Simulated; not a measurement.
**Born effective charge (magnitude) of some rock-salt solids**

Method: LDA (PAW). References are measured values at room or unstated temperature, uncorrected unless marked, so that the deviations hold thermal and zero-point effects besides the level's error.

Values in e.

| solid | reference | LDA | deviation (%) |
|---|---|---|---|
| rock-salt BaO | 2.69 (2.69–2.97) | 2.80 | +4.1 |
| rock-salt SrO | 2.47 (2.34–2.47) | 2.47 | 0.0 |
| rock-salt CaO | 2.26 | 2.37 | +4.9 |
| rock-salt NaF | 1.02 | 1.00 | -2.0 |
| rock-salt LiF | 1.04 | 1.04 | 0.0 |
| rock-salt NaCl | 1.1 | 1.07 | -2.7 |
| rock-salt LiCl | 1.23 | 1.16 | -5.7 |
| rock-salt MgO | 1.96 (1.96–2.02) | 1.97 | +0.5 |

Over these 8 solids the mean deviation is -0.1 %, the mean absolute deviation 2.5 % (median 2.3 %), and the worst case rock-salt LiCl at -5.7 %; the value is above the reference in 3 of 8 cases.

Spin–orbit coupling is left out, also for the solids with elements from indium on (rock-salt BaO); its size isn't shown.

Brackets give the range of the sources taken for a reference, where it is wide; it can hold other temperatures.

Differences are worked out from the printed values.

Each level is taken at its own relaxed cell. The program's density-functional and Hartree–Fock values are scalar-relativistic unless marked +SOC, with PAW data made under PBE.

Not in this set, of the rock-salt solids with a reference value in our tables and a result at some level: 1 for sources at odds. These can be a level's best or worst cases. Solids without a released value at any level aren't counted. Layered and molecular crystals are counted apart.

References as tabulated in Posternak et al. (1997), arXiv:cond-mat/9702086; arXiv:2311.05107; Shukla (2000), arXiv:cond-mat/0002285.

The program is a quantum-chemistry and plane-wave code.
